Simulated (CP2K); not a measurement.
# CH3F (fluoromethane): SVWN5/def2-TZVPP

Aim: the energy change on altering one bond length of CH3F (fluoromethane) at SVWN5/def2-TZVPP, from 2 runs. 

Program for the calculation: CP2K 2026.2.

4 further runs of the same task are left out: 3 that didn't finish, 1 set aside as unsound or not needed.

**Measured values to compare with.**

From NIST CCCBDB, for the gas: dipole moment 1.85 D.

The results are compared with them further down.

## Step 1: The system as given

CH3F: 5 atoms, total charge 0, spin state singlet. SMILES: `CF`. The shape is that of a PBE0-D4/def2-TZVP optimisation.

Bond lengths: C1–F2 1.376 Å, C1–H3 1.092 Å, C1–H4 1.092 Å, C1–H5 1.092 Å. Angles: F2–C1–H3 109.1°, F2–C1–H4 109.1°, F2–C1–H5 109.1°, H3–C1–H4 109.9°, H3–C1–H5 109.9°, H4–C1–H5 109.9°.

## Step 2: A single-point energy at SVWN5/def2-TZVPP

Input file job.inp:

```
&GLOBAL
  PROJECT_NAME job
  RUN_TYPE ENERGY
  PRINT_LEVEL MEDIUM
&END GLOBAL

&FORCE_EVAL
  METHOD QUICKSTEP
  &DFT
    BASIS_SET_FILE_NAME ./def2_tzvpp.basis
    POTENTIAL_FILE_NAME POTENTIAL
    CHARGE 0
    MULTIPLICITY 1
    &QS
      METHOD GAPW
      EPS_DEFAULT 1.0E-10
    &END QS
    &MGRID
      CUTOFF 280
      REL_CUTOFF 50
      NGRIDS 4
    &END MGRID
    &POISSON
      PERIODIC NONE
      POISSON_SOLVER MULTIPOLE
    &END POISSON
    &SCF
      SCF_GUESS ATOMIC
      EPS_SCF 1.0E-07
      MAX_SCF 40
      &OT ON
        MINIMIZER CG
        PRECONDITIONER FULL_SINGLE_INVERSE
      &END OT
      &OUTER_SCF
        EPS_SCF 1.0E-07
        MAX_SCF 10
      &END OUTER_SCF
    &END SCF
    &XC
      &XC_FUNCTIONAL
        &LDA_X
        &END LDA_X
        &LDA_C_VWN
        &END LDA_C_VWN
      &END XC_FUNCTIONAL
    &END XC
    &PRINT
      &MOMENTS
        PERIODIC F
        REFERENCE COM
        MAX_MOMENT 1
      &END MOMENTS
      &MO_CUBES
        NLUMO 3
        NHOMO -1
        WRITE_CUBE F
      &END MO_CUBES
      &LOWDIN ON
      &END LOWDIN
      &HIRSHFELD OFF
      &END HIRSHFELD
    &END PRINT
  &END DFT
  &SUBSYS
    &CELL
      ABC [angstrom] 9 8.5 8.8
      PERIODIC NONE
    &END CELL
    &COORD
      SCALED T
      C    0.48462222   0.49884118   0.48846023
      F    0.61182222   0.41138235   0.46841477
      H    0.38817778   0.42121765   0.48098295
      H    0.47861111   0.58861765   0.39984659
      H    0.48805556   0.55479412   0.60015341
    &END COORD
    &KIND C
      BASIS_SET def2-TZVPP
      POTENTIAL ALL
      LEBEDEV_GRID 194
      RADIAL_GRID 100
    &END KIND
    &KIND F
      BASIS_SET def2-TZVPP
      POTENTIAL ALL
      LEBEDEV_GRID 194
      RADIAL_GRID 100
    &END KIND
    &KIND H
      BASIS_SET def2-TZVPP
      POTENTIAL ALL
      LEBEDEV_GRID 194
      RADIAL_GRID 100
    &END KIND
  &END SUBSYS
&END FORCE_EVAL
```

On the command line:

```
$ OMP_NUM_THREADS=1 cp2k.psmp -i job.inp -o job.out
```

The program printed:

```text
CP2K| version string:                                       CP2K version 2026.2
[...]
 GLOBAL| Method name                                                        CP2K
[...]
 GLOBAL| Run type                                                         ENERGY
[...]
 DFT| Spin restricted Kohn-Sham (RKS) calculation                            RKS
 DFT| Multiplicity                                                             1
[...]
 DFT| Charge                                                                   0
[...]
 FUNCTIONAL| LDA_X:
[...]
 FUNCTIONAL| LDA_C_VWN:
[...]
 QS| Method:                                                                GAPW
[...]
 QS| Density cutoff [a.u.]:                                                140.0
[...]
 QS| Relative density cutoff [a.u.]:                                        25.0
[...]
                             - Atoms:                                          5
[...]
                             - Spherical basis functions:                    104
[...]
 Number of electrons:                                                         18
[...]
     1 OT CG       0.80E-01    0.3     0.71237040      -121.9345477887 -1.22E+02
[...]
     1 OT CG       0.80E-01    0.7     0.00000009      -138.7782004494 -9.66E-13
  *** SCF run converged in     1 steps ***
[...]
  Overlap energy of the core charge distribution:               0.00000248322070
  Self energy of the core charge distribution:               -137.90755818045756
  Core Hamiltonian energy:                                    -10.47126726339163
  Hartree energy:                                              34.70225346952060
  Exchange-correlation energy:                                 -6.52694438456206
[...]
                     Mulliken Population Analysis
 #  Atom  Element  Kind  Atomic population                           Net charge
       1     C        1          6.240799                             -0.240799
       2     F        2          9.210052                             -0.210052
       3     H        3          0.849269                              0.150731
       4     H        3          0.849932                              0.150068
       5     H        3          0.849948                              0.150052
 # Total charge                             18.000000                  0.000000
[...]
  Dipole moment [Debye]
    X= -0.1445805E+01 Y=  0.9397067E+00 Z=  0.2235362E+00  Total=      1.7387837
[...]
 HOMO - LUMO gap [eV] :    8.714080
 ENERGY| Total FORCE_EVAL ( QS ) energy [hartree]           -138.778200449377152
[...]
```

Wall time 71 s (1 thread of Arm Neoverse V2, shared host); peak memory 0.41 GiB.

## Step 3: The distorted shape at the same level

Input file qs.inp:

```
&GLOBAL
  PROJECT_NAME qs
  RUN_TYPE ENERGY
  PRINT_LEVEL MEDIUM
&END GLOBAL
&FORCE_EVAL
  METHOD QS
  &DFT
    BASIS_SET_FILE_NAME ./def2_tzvpp.basis
    POTENTIAL_FILE_NAME POTENTIAL
    CHARGE 0
    MULTIPLICITY 1
    # Quickstep
    &QS
      METHOD GAPW
      EPS_DEFAULT 1.0E-10
    &END QS
    # plane-wave cutoff in Ry
    &MGRID
      CUTOFF 280
      REL_CUTOFF 50
      NGRIDS 4
    &END MGRID
    &POISSON
      PERIODIC NONE
      POISSON_SOLVER MULTIPOLE
    &END POISSON
    &SCF
      SCF_GUESS ATOMIC
      EPS_SCF 1.0E-07
      MAX_SCF 100
      ADDED_MOS 5
      &DIAGONALIZATION
        ALGORITHM STANDARD
      &END DIAGONALIZATION
      &MIXING
        METHOD DIRECT_P_MIXING
        ALPHA 0.4
      &END MIXING
    &END SCF
    # functional
    &XC
      &XC_FUNCTIONAL
        &LDA_X
        &END LDA_X
        &LDA_C_VWN
        &END LDA_C_VWN
      &END XC_FUNCTIONAL
    &END XC
    # extra output
    &PRINT
      &MOMENTS
        PERIODIC F
        REFERENCE COM
        MAX_MOMENT 1
      &END MOMENTS
      &MO ON
        ENERGIES T
        OCCUPATION_NUMBERS T
        NDIGITS 6
        &EACH
          QS_SCF 0
        &END EACH
        ADD_LAST NUMERIC
      &END MO
      &LOWDIN ON
      &END LOWDIN
      &HIRSHFELD OFF
      &END HIRSHFELD
    &END PRINT
  &END DFT
  &SUBSYS
    &CELL
      ABC [angstrom] 9 8.7 9
      PERIODIC NONE
    &END CELL
    &COORD
      C      4.361600     4.225692     4.515413
      F      5.506400     3.482291     4.339013
      H      3.493600     3.565891     4.449613
      H      4.291271     5.217708     3.501687
      H      4.392500     4.701292     5.498313
    &END COORD
    &KIND C
      BASIS_SET def2-TZVPP
      POTENTIAL ALL
      LEBEDEV_GRID 194
      RADIAL_GRID 100
    &END KIND
    &KIND F
      BASIS_SET def2-TZVPP
      POTENTIAL ALL
      LEBEDEV_GRID 194
      RADIAL_GRID 100
    &END KIND
    &KIND H
      BASIS_SET def2-TZVPP
      POTENTIAL ALL
      LEBEDEV_GRID 194
      RADIAL_GRID 100
    &END KIND
  &END SUBSYS
&END FORCE_EVAL
```

On the command line:

```
$ OMP_NUM_THREADS=1 cp2k.psmp -i qs.inp > qs.out 2>&1
```

The program printed:

```text
CP2K| version string:                                       CP2K version 2026.2
[...]
 GLOBAL| Method name                                                        CP2K
[...]
 GLOBAL| Run type                                                         ENERGY
[...]
 DFT| Spin restricted Kohn-Sham (RKS) calculation                            RKS
 DFT| Multiplicity                                                             1
[...]
 DFT| Charge                                                                   0
[...]
 FUNCTIONAL| LDA_X:
[...]
 FUNCTIONAL| LDA_C_VWN:
[...]
 QS| Method:                                                                GAPW
[...]
 QS| Density cutoff [a.u.]:                                                140.0
[...]
 QS| Relative density cutoff [a.u.]:                                        25.0
[...]
                             - Atoms:                                          5
[...]
                             - Spherical basis functions:                    104
[...]
 Number of electrons:                                                         18
[...]
     1 P_Mix/Diag. 0.40E+00    0.3     0.27153224      -138.8055294199 -1.39E+02
[...]
    15 DIIS/Diag.  0.27E-07    0.4     3.9979E-09      -138.7452474837 -2.84E-13
  *** SCF run converged in    15 steps ***
[...]
  Overlap energy of the core charge distribution:               0.00000165846052
  Self energy of the core charge distribution:               -137.90755818045756
  Core Hamiltonian energy:                                    -10.71843265025034
  Hartree energy:                                              34.91709854646539
  Exchange-correlation energy:                                 -6.43881957731507
[...]
                     Mulliken Population Analysis
 #  Atom  Element  Kind  Atomic population                           Net charge
       1     C        1          6.206992                             -0.206992
       2     F        2          9.190519                             -0.190519
       3     H        3          0.830986                              0.169014
       4     H        3          0.939798                              0.060202
       5     H        3          0.831705                              0.168295
 # Total charge                             18.000000                 -0.000000
[...]
  Dipole moment [Debye]
    X= -0.1362139E+01 Y=  0.7022241E+00 Z=  0.4086855E+00  Total=      1.5860536
 ENERGY| Total FORCE_EVAL ( QS ) energy [hartree]           -138.745247483697710
[...]
```

Run time: 6 s. Hardware: 1 thread of Arm Neoverse V2, shared host; peak memory 0.43 GiB.

## Step 4: Results

Level: SVWN5/def2-TZVPP.

| quantity | value |
| --- | --- |
| first shape: total energy | -138.77820 Eh |
| first shape: dipole moment | 1.74 D |
| first shape: HOMO energy | -8.05 eV |
| first shape: LUMO energy | 0.67 eV |
| first shape: HOMO–LUMO gap | 8.71 eV |
| distorted shape: total energy | -138.74525 Eh |
| distorted shape: dipole moment | 1.59 D |
| distorted shape: HOMO energy | -7.72 eV |
| distorted shape: LUMO energy | -0.30 eV |
| distorted shape: HOMO–LUMO gap | 7.42 eV |
| energy change with the C1–H4 bond stretched from 1.092 to 1.420 Å | 0.897 eV |

In words: With the C1–H4 bond stretched from 1.092 to 1.420 Å the energy rises by 0.90 eV (20.7 kcal/mol). The first shape isn't relaxed at this level, so the change isn't measured from a minimum. Experiment gives 1.85 D for the dipole moment (NIST CCCBDB), so the computed value is 0.11 D (6 %) too low.
